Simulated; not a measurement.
**Band gap of rock-salt NaBr: levels of theory against measurement**

Reference value: 7.1 eV (measured, temperature not stated, not corrected to a static lattice; as tabulated in Aguado et al. (1998), arXiv:cond-mat/9809176).

```json
[
 {"level (code)": "LDA+SOC", "value (eV)": "3.61 (direct)", "cell (Å³/atom)": "26.64", "difference (eV)": "-3.49"},
 {"level (code)": "BLYP", "value (eV)": "4.20 (direct)", "cell (Å³/atom)": "26.64", "difference (eV)": "-2.90"},
 {"level (code)": "PBE+SOC", "value (eV)": "3.99 (direct)", "cell (Å³/atom)": "26.64", "difference (eV)": "-3.11"},
 {"level (code)": "PBEsol+SOC", "value (eV)": "3.83 (direct)", "cell (Å³/atom)": "26.64", "difference (eV)": "-3.27"},
 {"level (code)": "RPBE", "value (eV)": "4.45 (direct)", "cell (Å³/atom)": "26.64", "difference (eV)": "-2.65"},
 {"level (code)": "rVV10", "value (eV)": "3.88", "cell (Å³/atom)": "26.27", "difference (eV)": "-3.22"},
 {"level (code)": "r²SCAN+SOC", "value (eV)": "4.78 (direct)", "cell (Å³/atom)": "26.64", "difference (eV)": "-2.32"},
 {"level (code)": "r²SCAN+rVV10", "value (eV)": "4.99", "cell (Å³/atom)": "25.64", "difference (eV)": "-2.11"},
 {"level (code)": "HSE06+SOC", "value (eV)": "5.19 (direct)", "cell (Å³/atom)": "26.64", "difference (eV)": "-1.91"},
 {"level (code)": "r²SCAN0", "value (eV)": "6.51 (direct)", "cell (Å³/atom)": "26.64", "difference (eV)": "-0.59"},
 {"level (code)": "Hartree–Fock", "value (eV)": "12.13 (direct)", "cell (Å³/atom)": "26.64", "difference (eV)": "+5.03"},
 {"level (code)": "G0W0@PBE+SOC", "value (eV)": "6.59", "cell (Å³/atom)": "26.65", "difference (eV)": "-0.51"}
]
```

Of the ranked levels G0W0@PBE+SOC (-0.51 eV) comes nearest. Among them Hartree–Fock (+5.03 eV) misses by most.

Semilocal Kohn–Sham gaps run low as a rule, and all computed gaps are for a static lattice, while measured ones hold electron–phonon shifts unless said otherwise. Spin–orbit coupling is included only where a level's name says +SOC; with heavier elements it mostly lowers gaps and can invert bands.  rVV10, r²SCAN+rVV10: the gap is read on the k mesh or supercell of the run alone and can be too large. G0W0@PBE+SOC: spin–orbit coupling enters as the shift of the gap found with a semilocal functional. Values are at the measured cell; rVV10 at the level's own equilibrium cell; r²SCAN+rVV10 at the level's own equilibrium cell. Cutoffs and k meshes differ between the levels. The program's density-functional and Hartree–Fock values are scalar-relativistic unless marked +SOC, with PAW data made under PBE.

Differences are worked out from the printed values.

The program is an electronic-structure code.
